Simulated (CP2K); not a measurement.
**C5H6 (cyclopentadiene): wB97X/6-31G(d) (spherical functions)**

Aim: the energy change on altering one bond length of C5H6 (cyclopentadiene) at wB97X/6-31G* (spherical functions), from 2 runs. 

Program for the calculation: CP2K 2026.2.

**The experiment to reproduce.**

NIST CCCBDB quotes, for the gas: dipole moment 0.42 D.

The results are compared with them further down.

## 1. The structure to begin with

C5H6 has 11 atoms, charge 0, and is taken as a singlet. SMILES: `C1=CCC=C1`. The shape is that of a PBE0-D4/def2-TZVP optimisation.

Bond lengths: C1–C2 1.342 Å, C2–C3 1.493 Å, C3–C4 1.493 Å, C1–C5 1.460 Å, C4–C5 1.342 Å, C1–H6 1.082 Å, C2–H7 1.081 Å, C3–H8 1.098 Å, C3–H9 1.098 Å, C4–H10 1.081 Å, C5–H11 1.082 Å. Some angles: C1–C2–C3 109.1°, C2–C1–C5 109.2°, C2–C3–C4 103.4°, C3–C4–C5 109.1°, C1–C5–C4 109.2°, C1–C2–H7 126.8°, C3–C2–H7 124.1°, C2–C1–H6 126.1°, C5–C1–H6 124.7°, C2–C3–H8 112.0°.

## 2. The energy at wB97X/6-31G(d) (spherical functions)

Contents of calc.inp:

```
&FORCE_EVAL
  METHOD QUICKSTEP
  &DFT
    BASIS_SET_FILE_NAME ./6_31gs.basis
    POTENTIAL_FILE_NAME POTENTIAL
    CHARGE 0
    MULTIPLICITY 1
    ! Quickstep
    &QS
      METHOD GAPW
      EPS_DEFAULT 1.0E-10
    &END QS
    &MGRID
      CUTOFF 280
      REL_CUTOFF 50
      NGRIDS 4
    &END MGRID
    &POISSON
      PERIODIC NONE
      POISSON_SOLVER MULTIPOLE
    &END POISSON
    ! self-consistent field
    &SCF
      SCF_GUESS ATOMIC
      EPS_SCF 1.0E-07
      MAX_SCF 100
      ADDED_MOS 10
      &DIAGONALIZATION
        ALGORITHM STANDARD
      &END DIAGONALIZATION
      &MIXING
        METHOD DIRECT_P_MIXING
        ALPHA 0.4
      &END MIXING
    &END SCF
    &XC
      &XC_FUNCTIONAL
        &HYB_GGA_XC_WB97X
        &END HYB_GGA_XC_WB97X
      &END XC_FUNCTIONAL
      ! exact exchange
      &HF
        FRACTION 1.0
        &SCREENING
          EPS_SCHWARZ 1.0E-10
          SCREEN_ON_INITIAL_P F
        &END SCREENING
        &INTERACTION_POTENTIAL
          POTENTIAL_TYPE MIX_CL
          SCALE_COULOMB 0.157706
          SCALE_LONGRANGE 0.842294
          OMEGA 0.3
        &END INTERACTION_POTENTIAL
        &MEMORY
          MAX_MEMORY 1050
        &END MEMORY
      &END HF
    &END XC
    ! extra output
    &PRINT
      &MOMENTS
        PERIODIC F
        REFERENCE COM
        MAX_MOMENT 1
      &END MOMENTS
      &MO ON
        ENERGIES T
        OCCUPATION_NUMBERS T
        NDIGITS 6
        &EACH
          QS_SCF 0
        &END EACH
        ADD_LAST NUMERIC
      &END MO
      &LOWDIN ON
      &END LOWDIN
      &HIRSHFELD OFF
      &END HIRSHFELD
    &END PRINT
  &END DFT
  &SUBSYS
    ! box in angstrom
    &CELL
      ABC [angstrom] 11.1 9.3 11.2
      PERIODIC NONE
    &END CELL
    &COORD
      C     -1.190900     0.435600    -0.253200
      C     -0.728000     0.015400     0.934400
      C      0.696000    -0.404800     0.781800
      C      0.975900    -0.162000    -0.664000
      C     -0.129400     0.325400    -1.248800
      H     -2.189500     0.800700    -0.455900
      H     -1.275300    -0.023600     1.866100
      H      0.845500    -1.456900     1.058000
      H      1.366100     0.173100     1.432000
      H      1.927600    -0.357200    -1.138600
      H     -0.232600     0.597500    -2.291400
    &END COORD
    &TOPOLOGY
      &CENTER_COORDINATES
      &END CENTER_COORDINATES
    &END TOPOLOGY
    &KIND C
      BASIS_SET 6-31Gs
      POTENTIAL ALL
      LEBEDEV_GRID 194
      RADIAL_GRID 100
    &END KIND
    &KIND H
      BASIS_SET 6-31Gs
      POTENTIAL ALL
      LEBEDEV_GRID 194
      RADIAL_GRID 100
    &END KIND
  &END SUBSYS
&END FORCE_EVAL

&GLOBAL
  PROJECT_NAME calc
  RUN_TYPE ENERGY
  PRINT_LEVEL MEDIUM
&END GLOBAL
```

Command:

```
OMP_NUM_THREADS=1 cp2k.psmp calc.inp > calc.out
```

The program printed:

```text
CP2K| version string:                                       CP2K version 2026.2
[...]
 GLOBAL| Method name                                                        CP2K
[...]
 GLOBAL| Run type                                                         ENERGY
[...]
 DFT| Spin restricted Kohn-Sham (RKS) calculation                            RKS
 DFT| Multiplicity                                                             1
[...]
 DFT| Charge                                                                   0
[...]
 FUNCTIONAL| HYB_GGA_XC_WB97X:
[...]
 QS| Method:                                                                GAPW
[...]
 QS| Density cutoff [a.u.]:                                                140.0
[...]
 QS| Relative density cutoff [a.u.]:                                        25.0
[...]
                             - Atoms:                                         11
[...]
                             - Spherical basis functions:                     82
[...]
 Number of electrons:                                                         36
[...]
     1 P_Mix/Diag. 0.40E+00    3.6     0.47127525      -195.7762868359 -1.96E+02
[...]
    16 DIIS/Diag.  0.12E-06    1.3     0.00000006      -194.0400676732 -3.69E-13
  *** SCF run converged in    16 steps ***
[...]
  Overlap energy of the core charge distribution:               0.00001408396343
  Self energy of the core charge distribution:               -154.02657684847242
  Core Hamiltonian energy:                                    -33.53523923404919
  Hartree energy:                                              62.70367968576618
  Exchange-correlation energy:                                 -6.51748483841896
  Hartree-Fock Exchange energy:                                -9.14852109918701
[...]
                     Mulliken Population Analysis
 #  Atom  Element  Kind  Atomic population                           Net charge
       1     C        1          6.148653                             -0.148653
       2     C        1          6.162267                             -0.162267
       3     C        1          6.377676                             -0.377676
       4     C        1          6.162342                             -0.162342
       5     C        1          6.148641                             -0.148641
       6     H        2          0.843583                              0.156417
       7     H        2          0.841630                              0.158370
       8     H        2          0.814332                              0.185668
       9     H        2          0.815722                              0.184278
      10     H        2          0.841453                              0.158547
      11     H        2          0.843702                              0.156298
 # Total charge                             36.000000                 -0.000000
[...]
  Dipole moment [Debye]
    X=  0.2810746E+00 Y= -0.1674274E+00 Z=  0.3169292E+00  Total=      0.4554985
 ENERGY| Total FORCE_EVAL ( QS ) energy [hartree]           -194.040067673247250
[...]
```

Run time: 25 s. Hardware: 1 thread of Arm Neoverse V1, shared host; peak memory 0.69 GiB.

## 3. The distorted shape, same level

Contents of molecule.inp:

```
&GLOBAL
  PROJECT molecule
  RUN_TYPE ENERGY
  PRINT_LEVEL MEDIUM
&END GLOBAL

&FORCE_EVAL
  METHOD QS
  &DFT
    BASIS_SET_FILE_NAME ./6_31gs.basis
    POTENTIAL_FILE_NAME POTENTIAL
    ! Quickstep
    &QS
      METHOD GAPW
      EPS_DEFAULT 1.0E-10
    &END QS
    ! plane-wave cutoff in Ry
    &MGRID
      CUTOFF 280
      REL_CUTOFF 50
      NGRIDS 4
    &END MGRID
    &POISSON
      PERIODIC NONE
      POISSON_SOLVER MULTIPOLE
    &END POISSON
    &SCF
      SCF_GUESS ATOMIC
      EPS_SCF 1.0E-06
      MAX_SCF 30
      &OT
        MINIMIZER CG
        PRECONDITIONER FULL_SINGLE_INVERSE
      &END OT
      &OUTER_SCF
        EPS_SCF 1.0E-06
        MAX_SCF 5
      &END OUTER_SCF
    &END SCF
    ! functional
    &XC
      &XC_FUNCTIONAL
        &HYB_GGA_XC_WB97X
        &END HYB_GGA_XC_WB97X
      &END XC_FUNCTIONAL
      &HF
        FRACTION 1.0
        &SCREENING
          EPS_SCHWARZ 1.0E-10
        &END SCREENING
        &INTERACTION_POTENTIAL
          POTENTIAL_TYPE MIX_CL
          SCALE_COULOMB 0.157706
          SCALE_LONGRANGE 0.842294
          OMEGA 0.3
        &END INTERACTION_POTENTIAL
        &MEMORY
          MAX_MEMORY 1050
        &END MEMORY
      &END HF
    &END XC
    &PRINT
      &MOMENTS
        PERIODIC F
        REFERENCE COM
        MAX_MOMENT 1
      &END MOMENTS
      &MO_CUBES
        NLUMO 5
        NHOMO -1
        WRITE_CUBE F
      &END MO_CUBES
      &LOWDIN ON
      &END LOWDIN
      &HIRSHFELD OFF
      &END HIRSHFELD
    &END PRINT
  &END DFT
  &SUBSYS
    ! box in angstrom
    &CELL
      ABC 11.1 9.3 11.3
      PERIODIC NONE
    &END CELL
    &COORD
      SCALED T
      C    0.40450901   0.58211828   0.50333053
      C    0.44621171   0.53693548   0.60842788
      C    0.57450000   0.49175269   0.59492345
      C    0.59971622   0.51786022   0.46697655
      C    0.50013964   0.57026882   0.41522434
      H    0.31454505   0.62137634   0.48539248
      H    0.39690541   0.53274194   0.69087920
      H    0.58796847   0.37862366   0.61936593
      H    0.63486937   0.55389247   0.65246327
      H    0.68545495   0.49687097   0.42497655
      H    0.48944793   0.60391505   0.30912080
    &END COORD
    &KIND C
      BASIS_SET 6-31Gs
      POTENTIAL ALL
      LEBEDEV_GRID 194
      RADIAL_GRID 100
    &END KIND
    &KIND H
      BASIS_SET 6-31Gs
      POTENTIAL ALL
      LEBEDEV_GRID 194
      RADIAL_GRID 100
    &END KIND
  &END SUBSYS
&END FORCE_EVAL
```

Command:

```
OMP_NUM_THREADS=1 cp2k.psmp -i molecule.inp -o molecule.out
```

The program printed, shortened:

```text
CP2K| version string:                                       CP2K version 2026.2
[...]
 GLOBAL| Method name                                                        CP2K
[...]
 GLOBAL| Run type                                                         ENERGY
[...]
 DFT| Spin restricted Kohn-Sham (RKS) calculation                            RKS
 DFT| Multiplicity                                                             1
[...]
 DFT| Charge                                                                   0
[...]
 FUNCTIONAL| HYB_GGA_XC_WB97X:
[...]
 QS| Method:                                                                GAPW
[...]
 QS| Density cutoff [a.u.]:                                                140.0
[...]
 QS| Relative density cutoff [a.u.]:                                        25.0
[...]
                             - Atoms:                                         11
[...]
                             - Spherical basis functions:                     82
[...]
 Number of electrons:                                                         36
[...]
     1 OT CG       0.80E-01    3.6     0.43483877      -185.1288856956 -1.85E+02
[...]
    25 OT CG       0.42E-01    1.3     0.00000058      -194.0275498509 -3.63E-11
  *** SCF run converged in    25 steps ***
[...]
  Overlap energy of the core charge distribution:               0.00001303041068
  Self energy of the core charge distribution:               -154.02657684847242
  Core Hamiltonian energy:                                    -33.67775557814267
  Hartree energy:                                              62.82222411257685
  Exchange-correlation energy:                                 -6.47810761267700
  Hartree-Fock Exchange energy:                                -9.13520162229914
[...]
                     Mulliken Population Analysis
 #  Atom  Element  Kind  Atomic population                           Net charge
       1     C        1          6.149527                             -0.149527
       2     C        1          6.161914                             -0.161914
       3     C        1          6.377232                             -0.377232
       4     C        1          6.165152                             -0.165152
[...]
  Dipole moment [Debye]
    X=  0.2847267E+00 Y= -0.1942916E+00 Z=  0.4274063E+00  Total=      0.5490853
[...]
 HOMO - LUMO gap [eV] :   10.522339
 ENERGY| Total FORCE_EVAL ( QS ) energy [hartree]           -194.027549850858122
[...]
```

Wall time 1.9 min (1 thread of Arm Neoverse V1, shared host); peak memory 0.69 GiB.

## 4. What came out

Level: wB97X/6-31G* (spherical functions).

| quantity | value |
| --- | --- |
| first shape: total energy | -194.04007 Eh |
| first shape: dipole moment | 0.46 D |
| first shape: HOMO energy | -8.36 eV |
| first shape: LUMO energy | 2.16 eV |
| first shape: HOMO–LUMO gap | 10.51 eV |
| distorted shape: total energy | -194.02755 Eh |
| distorted shape: dipole moment | 0.55 D |
| distorted shape: HOMO energy | -8.39 eV |
| distorted shape: LUMO energy | 2.13 eV |
| distorted shape: HOMO–LUMO gap | 10.52 eV |
| energy change with the C5–H11 bond stretched from 1.082 to 1.245 Å | 0.341 eV |

**Reading.** With the C5–H11 bond stretched from 1.082 to 1.245 Å the energy rises by 0.34 eV (7.9 kcal/mol). The first shape isn't relaxed at this level, so the change isn't measured from a minimum. The measured dipole moment is 0.42 D (NIST CCCBDB); the computed value is 0.04 D (8 %) too high.
